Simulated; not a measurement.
**BCl (quintet): correlated methods under varied settings**

Aim: run BCl (quintet) at one geometry under a spread of methods and options, and see what each costs and gives.

Program: an electronic-structure code, Gaussian basis. Level of theory: the settings change from run to run. These are calculated values, not measurements.

15 further runs of the same task are left out: 3 that didn't finish, 12 set aside as unsound or not needed.

**1. What is computed**

The geometry is a PBE0/def2-TZVP stationary point (not a proven minimum) of the parent state, kept for this charge and spin.

2 atoms, charge 0, spin multiplicity 5.

Atoms are counted from 1 here; the program's logs count them from 0.

Bond lengths: B1–Cl2 1.697 Å.

**2. CCSD on ROHF/6-31G**

The input, in.yaml:

```yaml
crystal:
  periodic: [false, false, false]
  atoms:
    - {symbol: B, position_ang: [0.000000, 0.000000, 0.000000]}
    - {symbol: Cl, position_ang: [0.000000, 0.000000, 1.696600]}
basis:
  gaussian: {orbitals: 6-31G}
magnetization: {spin_polarized: false, initial_magnetization: 4}
correlation: {method: ccsd, electrons: outside_noble_gas}
```

Started as:

```
dft run in.yaml --threads 1 --pin off --events-out ev --progress --plain --max-ram 2393MiB
```

The log of the run:

```text
Functional definition: HF
  name "HF"
  cite "Fock, Z. Phys. 61, 126 (1930) doi:10.1007/BF01340294"
  parent pbe
  exchange = exact_x
  correlation = 0
266 factors; integrals over basis functions are off by at most 1.6e-4 eV
mean field evaluation 1: about -13162.3381 eV, gradient 1.9e1 eV
mean field evaluation 2: about -13162.4768 eV, gradient 1.9e1 eV
mean field evaluation 4: about -13165.4667 eV, gradient 1.3e0 eV
mean field evaluation 8: about -13165.5001 eV, gradient 2.0e-4 eV
mean field evaluation 16: about -13162.3377 eV, gradient 1.9e1 eV
mean field evaluation 32: about -13165.5001 eV, gradient 6.5e-6 eV
mean field evaluation 64: about -13165.4999 eV, gradient 1.8e-1 eV
mean field -13165.50014339 eV, -483.8232063731 hartree, gradient 3.9e-6 eV, S^2 6.000000; 3 other end points of the search recorded, 0 dependent functions left out
mean field evaluation 96: about -13165.5274 eV, gradient 2.0e-1 eV
determinant -13165.50014339 eV, -483.8232063731 hartree, with singles and doubles -13166.84434243 eV, -483.8726047768 hartree
determinant -13163.06882844 eV, -483.7338571965 hartree, with singles and doubles -13164.38968519 eV, -483.7823977870 hartree
6 core orbitals not correlated: weight in the atoms' cores, before any rotation towards them, 1.000 or more for the frozen orbitals, at most 0.000 for the correlated occupied ones
reference -13165.50014339 eV, -483.8232063731 hartree; 7, 3 occupied and 9, 13 virtual orbitals, 266 factors
second order -1.05139903 eV of doubles, -0.01921454 eV of singles
cycle   1  -1.34415791 eV  change    4.1e-5 eV  update   2.2e-4
cycle   2  -1.34413782 eV  change    2.0e-5 eV  update   1.5e-4
cycle   3  -1.34415223 eV  change   -1.4e-5 eV  update   3.9e-5
cycle   4  -1.34415893 eV  change   -6.7e-6 eV  update   1.5e-5
cycle   5  -1.34416674 eV  change   -7.8e-6 eV  update   4.4e-6
Total energy: -13166.84431014 eV, -483.8726035899 hartree
```

Run time: 0.36 s. Hardware: 1 thread of Arm Neoverse V2, shared host.

From the report: correlation -1.3442 eV; T1 0.010; largest double amplitude 0.04.

**3. MP2 on ROHF/cc-pVDZ**

Edit in.yaml of step 2 so:

```diff
@@ -6,4 +6,4 @@
 basis:
-  gaussian: {orbitals: 6-31G}
+  gaussian: {orbitals: cc-pVDZ}
 magnetization: {spin_polarized: false, initial_magnetization: 4}
-correlation: {method: ccsd, electrons: outside_noble_gas}
+correlation: {method: mp2, electrons: all}
```

The command is unchanged.

The log of the run:

```text
Functional definition: HF
  name "HF"
  cite "Fock, Z. Phys. 61, 126 (1930) doi:10.1007/BF01340294"
  parent pbe
  exchange = exact_x
  correlation = 0
329 factors; integrals over basis functions are off by at most 8.4e-4 eV
mean field evaluation 1: about -13164.1348 eV, gradient 1.9e1 eV
mean field evaluation 2: about -13164.2127 eV, gradient 1.9e1 eV
mean field evaluation 4: about -13167.0852 eV, gradient 1.7e0 eV
mean field evaluation 8: about -13167.1379 eV, gradient 2.5e-1 eV
mean field evaluation 16: about -13167.1382 eV, gradient 1.9e-6 eV
mean field -13167.13820944 eV, -483.8834041900 hartree, gradient 1.9e-6 eV, S^2 6.000000; 2 other end points of the search recorded, 0 dependent functions left out
mean field evaluation 32: about -13163.7201 eV, gradient 1.7e1 eV
reference -13167.13820944 eV, -483.8834041900 hartree; 13, 9 occupied and 19, 23 virtual orbitals, 329 factors
second order -4.07712025 eV of doubles, -0.09762324 eV of singles
Total energy: -13171.31295293 eV, -484.0368231836 hartree
```

Wall time 0.24 s (1 thread of Arm Neoverse V2, shared host).

**4. BCCD(T) on ROHF/6-31G**

Edit in.yaml of step 3 so:

```diff
@@ -6,4 +6,4 @@
 basis:
-  gaussian: {orbitals: cc-pVDZ}
+  gaussian: {orbitals: 6-31G}
 magnetization: {spin_polarized: false, initial_magnetization: 4}
-correlation: {method: mp2, electrons: all}
+correlation: {method: bccd_t, electrons: outside_noble_gas, diis_vectors: 12}
```

The command is unchanged.

The log of the run, shortened:

```text
Functional definition: HF
  name "HF"
  cite "Fock, Z. Phys. 61, 126 (1930) doi:10.1007/BF01340294"
  parent pbe
[...]
266 factors; integrals over basis functions are off by at most 1.6e-4 eV
[...]
mean field -13165.50014339 eV, -483.8232063731 hartree, gradient 3.9e-6 eV, S^2 6.000000; 3 other end points of the search recorded, 0 dependent functions left out
[...]
determinant -13165.50014339 eV, -483.8232063731 hartree, with singles and doubles -13166.84434243 eV, -483.8726047768 hartree
determinant -13163.06882844 eV, -483.7338571965 hartree, with singles and doubles -13164.38968519 eV, -483.7823977870 hartree
6 core orbitals not correlated: weight in the atoms' cores, before any rotation towards them, 1.000 or more for the frozen orbitals, at most 0.000 for the correlated occupied ones
reference -13165.50014339 eV, -483.8232063731 hartree; 7, 3 occupied and 9, 13 virtual orbitals, 266 factors
second order -1.05139903 eV of doubles, -0.01921454 eV of singles
cycle   1  -1.34224069 eV  change    2.0e-3 eV  update   3.1e-3
[...]
cycle   6  -1.34051478 eV  change    9.0e-7 eV  update   1.1e-5
perturbative correction -0.02146202 eV, -0.0007887146 hartree
Total energy: -13166.86212019 eV, -483.8732580973 hartree
```

It took 0.51 s on 1 thread of Arm Neoverse V2, shared host.

From the report: correlation -1.3620 eV; largest double amplitude 0.04.

**5. CCSD on ROHF/6-31G**

The input, in.yaml:

```yaml
crystal:
  periodic: [false, false, false]
  atoms:
    - {symbol: B, position_ang: [0.000000, 0.000000, 0.000000]}
    - {symbol: Cl, position_ang: [0.000000, 0.000000, 1.696600]}
basis:
  gaussian: {orbitals: 6-31G, fitting: {mean_field: def2-universal-jkfit}}
magnetization: {spin_polarized: false, initial_magnetization: 4}
correlation: {method: ccsd, electrons: outside_noble_gas}
```

Same command.

The log of the run, shortened:

```text
Functional definition: HF
  name "HF"
  cite "Fock, Z. Phys. 61, 126 (1930) doi:10.1007/BF01340294"
  parent pbe
[...]
203 factors; integrals over basis functions are off by at most 1.8e-3 eV
[...]
mean field -13165.49888591 eV, -483.8231601617 hartree, gradient 1.0e-6 eV, S^2 6.000000; 3 other end points of the search recorded, 0 dependent functions left out
determinant -13165.49888591 eV, -483.8231601617 hartree, with singles and doubles -13166.84318904 eV, -483.8725623904 hartree
determinant -13163.06761050 eV, -483.7338124381 hartree, with singles and doubles -13164.38856207 eV, -483.7823565131 hartree
6 core orbitals not correlated: weight in the atoms' cores, before any rotation towards them, 1.000 or more for the frozen orbitals, at most 0.000 for the correlated occupied ones
reference -13165.49888591 eV, -483.8231601617 hartree; 7, 3 occupied and 9, 13 virtual orbitals, 203 factors
second order -1.05147837 eV of doubles, -0.01922634 eV of singles
cycle   1  -1.34426192 eV  change    4.1e-5 eV  update   2.2e-4
[...]
cycle   5  -1.34427068 eV  change   -7.8e-6 eV  update   4.4e-6
Total energy: -13166.84315659 eV, -483.8725611979 hartree
```

Wall time 0.3 s (1 thread of Arm Neoverse V2, shared host).

From the report: correlation -1.3443 eV; T1 0.010; largest double amplitude 0.04.

**6. NEVPT4(SD)(4,7)/6-31G**

The input, in.yaml:

```yaml
crystal:
  periodic: [false, false, false]
  atoms:
    - {symbol: B, position_ang: [0.000000, 0.000000, 0.000000]}
    - {symbol: Cl, position_ang: [0.000000, 0.000000, 1.696600]}
basis:
  gaussian: {orbitals: 6-31G}
magnetization: {spin_polarized: false, initial_magnetization: 4}
correlation: {method: fic_nevpt4_sd, electrons: valence, active_space: {window: {electrons: 4, orbitals: 7}}}
accuracy: high
```

Launched as before.

The log of the run:

```text
Functional definition: HF
  name "HF"
  cite "Fock, Z. Phys. 61, 126 (1930) doi:10.1007/BF01340294"
  parent pbe
  exchange = exact_x
  correlation = 0
448 factors; integrals over basis functions are off by at most 3.1e-9 eV
mean field evaluation 1: about -13162.3285 eV, gradient 1.9e1 eV
mean field evaluation 2: about -13162.4768 eV, gradient 1.9e1 eV
mean field evaluation 4: about -13165.4661 eV, gradient 1.3e0 eV
mean field evaluation 8: about -13165.5003 eV, gradient 2.8e-2 eV
mean field evaluation 16: about -13165.5004 eV, gradient 2.0e-8 eV
mean field evaluation 32: about -13165.5004 eV, gradient 2.0e-8 eV
mean field -13165.50038518 eV, -483.8232152586 hartree, gradient 1.9e-8 eV, S^2 6.000000; 2 other end points of the search recorded, 0 dependent functions left out
reference -13165.50038518 eV, -483.8232152586 hartree; 13, 9 occupied and 9, 13 virtual orbitals, 448 factors
state -13165.66151486 eV, -483.8291366653 hartree
state -13165.66151486 eV, -483.8291366653 hartree; corrected -13166.83319167 eV, -483.8721949938 hartree
Total energy: -13166.83319167 eV, -483.8721949938 hartree
```

It took 1.5 s on 1 thread of Arm Neoverse V2, shared host.

From the report: 12 determinants; active occupations 1.00, 1.00, 1.00, 1.00, 0.00, 0.00, 0.00.

**7. BCCD(T)/def2-SVPD**

The input, in.yaml:

```yaml
crystal:
  periodic: [false, false, false]
  atoms:
    - {symbol: B, position_ang: [0.000000, 0.000000, 0.000000]}
    - {symbol: Cl, position_ang: [0.000000, 0.000000, 1.696600]}
basis:
  gaussian: {orbitals: def2-SVPD}
magnetization: {spin_polarized: false, initial_magnetization: 4}
hamiltonian: {xc: {name: PBE0}}
correlation: {method: bccd_t, electrons: outside_noble_gas}
```

Launched as before.

The log of the run, shortened:

```text
Functional definition: PBE0
  name "PBE0"
  cite "Adamo & Barone, J. Chem. Phys. 110, 6158 (1999) doi:10.1063/1.478522"
  cite "Perdew, Burke & Ernzerhof, Phys. Rev. Lett. 77, 3865 (1996) doi:10.1103/PhysRevLett.77.3865"
  parent pbe
[...]
446 factors; integrals over basis functions are off by at most 1.1e-3 eV
[...]
mean field -13179.37183573 eV, -484.3329816640 hartree, gradient 4.9e-6 eV, S^2 6.000000; 0 other end points of the search recorded, 0 dependent functions left out
[...]
6 core orbitals not correlated: weight in the atoms' cores, before any rotation towards them, 1.000 or more for the frozen orbitals, at most 0.000 for the correlated occupied ones
reference -13162.51859705 eV, -483.7136365659 hartree; 7, 3 occupied and 34, 38 virtual orbitals, 446 factors
second order -4.25100684 eV of doubles, -0.19342527 eV of singles
cycle   1  -4.87054712 eV  change   -4.3e-1 eV  update   4.0e-2
[...]
cycle   9  -4.99426278 eV  change    1.7e-6 eV  update   7.6e-6
perturbative correction -0.10750765 eV, -0.0039508333 hartree
Total energy: -13167.62036748 eV, -483.9011231713 hartree
```

Run time: 1.8 s. Hardware: 1 thread of Arm Neoverse V2, shared host.

From the report: correlation -5.1018 eV; largest double amplitude 0.03.

**8. CCSD(T) on UHF/cc-pVDZ**

The input, in.yaml:

```yaml
crystal:
  periodic: [false, false, false]
  atoms:
    - {symbol: B, position_ang: [0.000000, 0.000000, 0.000000]}
    - {symbol: Cl, position_ang: [0.000000, 0.000000, 1.696600]}
basis:
  gaussian: {orbitals: cc-pVDZ}
magnetization: {spin_polarized: true, initial_magnetization: 4}
correlation: {method: ccsd_t, electrons: outside_noble_gas}
accuracy: high
```

Same command.

The log of the run, shortened:

```text
Functional definition: HF
  name "HF"
  cite "Fock, Z. Phys. 61, 126 (1930) doi:10.1007/BF01340294"
  parent pbe
[...]
629 factors; integrals over basis functions are off by at most 3.9e-9 eV
[...]
mean field -13167.27946244 eV, -483.8885951423 hartree, gradient 2.1e-8 eV, S^2 6.008976; 3 other end points of the search recorded, 0 dependent functions left out
determinant -13167.27946244 eV, -483.8885951423 hartree, with singles and doubles -13171.71780801 eV, -484.0517013334 hartree
determinant -13164.77577003 eV, -483.7965861431 hartree, with singles and doubles -13169.19266185 eV, -483.9589039236 hartree
6 core orbitals not correlated: weight in the atoms' cores, before any rotation towards them, 1.000 or more for the frozen orbitals, at most 0.000 for the correlated occupied ones
reference -13167.27946244 eV, -483.8885951423 hartree; 7, 3 occupied and 19, 23 virtual orbitals, 629 factors
second order -3.80922292 eV of doubles, -0.00000000 eV of singles
cycle   1  -4.43834346 eV  change    2.1e-6 eV  update   1.8e-4
[...]
cycle  14  -4.43834395 eV  change   6.3e-11 eV  update  8.6e-10
perturbative correction -0.07721042 eV, -0.0028374306 hartree
Total energy: -13171.79501681 eV, -484.0545387046 hartree
```

Wall time 1.2 s (1 thread of Arm Neoverse V2, shared host).

From the report: ⟨S²⟩ of the determinant 6.009 (pure quintet: 6.00); correlation -4.5156 eV; T1 0.009; largest double amplitude 0.04.

**9. NEVPT2(6,5)/6-31G***

The input, in.yaml:

```yaml
crystal:
  periodic: [false, false, false]
  atoms:
    - {symbol: B, position_ang: [0.000000, 0.000000, 0.000000]}
    - {symbol: Cl, position_ang: [0.000000, 0.000000, 1.696600]}
basis:
  gaussian: {orbitals: "6-31G*"}
magnetization: {spin_polarized: false, initial_magnetization: 4}
correlation: {method: sc_nevpt2, electrons: outside_noble_gas, active_space: {window: {electrons: 6, orbitals: 5}}}
accuracy: high
scf: {lower_state_search: full}
```

Launched as before.

The log of the run, shortened:

```text
Functional definition: HF
  name "HF"
  cite "Fock, Z. Phys. 61, 126 (1930) doi:10.1007/BF01340294"
  parent pbe
[...]
594 factors; integrals over basis functions are off by at most 3.7e-9 eV
[...]
mean field -13166.40771535 eV, -483.8565590273 hartree, gradient 3.5e-8 eV, S^2 6.000000; 7 other end points of the search recorded, 0 dependent functions left out
reference -13166.40771535 eV, -483.8565590273 hartree; 13, 9 occupied and 21, 25 virtual orbitals, 594 factors
state -13166.40771535 eV, -483.8565590273 hartree
state -13166.40771535 eV, -483.8565590273 hartree; corrected -13170.12029495 eV, -483.9929938113 hartree
WARN: 1 active orbitals are nearly empty or full. The corrections depend on them more than the energy does, and are more stable in an active space without them
Total energy: -13170.12029495 eV, -483.9929938113 hartree
```

Run time: 1.3 s. Hardware: 1 thread of Arm Neoverse V2, shared host.

From the report: 2 determinants; active occupations 2.00, 1.00, 1.00, 1.00, 1.00. The report marks this result as in doubt.

**10. MP2 on ROHF/6-31G***

The input, in.yaml:

```yaml
crystal:
  periodic: [false, false, false]
  atoms:
    - {symbol: B, position_ang: [0.000000, 0.000000, 0.000000]}
    - {symbol: Cl, position_ang: [0.000000, 0.000000, 1.696600]}
basis:
  gaussian: {orbitals: "6-31G*"}
magnetization: {spin_polarized: false, initial_magnetization: 4}
correlation: {method: mp2, electrons: valence}
scf: {lower_state_search: off}
output: {forces: true}
```

Launched as before.

The log of the run, shortened:

```text
Functional definition: HF
  name "HF"
  cite "Fock, Z. Phys. 61, 126 (1930) doi:10.1007/BF01340294"
  parent pbe
[...]
307 factors; integrals over basis functions are off by at most 7.6e-4 eV
[...]
mean field -13166.40759684 eV, -483.8565546723 hartree, gradient 1.7e-6 eV, S^2 6.000000; 0 other end points of the search recorded, 0 dependent functions left out
6 core orbitals not correlated: weight in the atoms' cores, before any rotation towards them, 1.000 or more for the frozen orbitals, at most 0.000 for the correlated occupied ones
reference -13166.40759684 eV, -483.8565546723 hartree; 7, 3 occupied and 21, 25 virtual orbitals, 307 factors
second order -3.74493409 eV of doubles, -0.09421175 eV of singles
[...]
Total energy: -13170.24674268 eV, -483.9976406797 hartree
Atom 0 at     0.000000     0.000000     0.000000 Å, force     0.000000     0.000000    -5.381774 eV/Å
Atom 1 at     0.000000     0.000000     1.696600 Å, force    -0.000000    -0.000000     5.381774 eV/Å
Dipole moment:     0.000000    -0.000000     0.799901 e Å
Checks for a lower state left out: starts, cluster_reference, orbital_swaps, neighbouring_geometries, increment
```

Run time: 0.27 s. Hardware: 1 thread of Arm Neoverse V2, shared host.

**11. The runs in one table**

Where basis and cores are those of an earlier FCI/6-31G run (-13166.8665 eV), and the state is the same kind, the miss against it is given. † marks a result that the program doubts.

| level | correlated | functions | energy (eV) | from FCI (meV) | time |
| --- | --- | --- | --- | --- | --- |
| CCSD on ROHF/6-31G | outside noble gas | 22 | -13166.8443 | 22.1 | 0.36 s |
| MP2 on ROHF/cc-pVDZ | all | 32 | -13171.3130 |  | 0.24 s |
| BCCD(T) on ROHF/6-31G | outside noble gas | 22 | -13166.8621 | 4.3 | 0.51 s |
| CCSD on ROHF/6-31G | outside noble gas | 22 | -13166.8432 | 23.3 | 0.3 s |
| NEVPT4(SD)(4,7)/6-31G | valence | 22 | -13166.8332 |  | 1.5 s |
| BCCD(T)/def2-SVPD (on PBE0 orbitals) | outside noble gas | 47 | -13167.6204 |  | 1.8 s |
| CCSD(T) on UHF/cc-pVDZ | outside noble gas | 32 | -13171.7950 |  | 1.2 s |
| NEVPT2(6,5)/6-31G* † | outside noble gas | 34 | -13170.1203 |  | 1.3 s |
| MP2 on ROHF/6-31G* | valence | 34 | -13170.2467 |  | 0.27 s |

**12. Summary of results**

| quantity | value |
| --- | --- |
| runs | 9 |
| quickest | MP2 on ROHF/cc-pVDZ, 0.24 s |
| slowest | BCCD(T)/def2-SVPD (on PBE0 orbitals), 1.8 s |

Total energies in different bases, with other cores or another treatment of relativity can't be set against each other. BCCD(T)/def2-SVPD (on PBE0 orbitals) took 7 times as long as MP2 on ROHF/cc-pVDZ; the jobs differ in more than the method. Among the correlated runs with a miss given, it spans +4 to +23 meV.
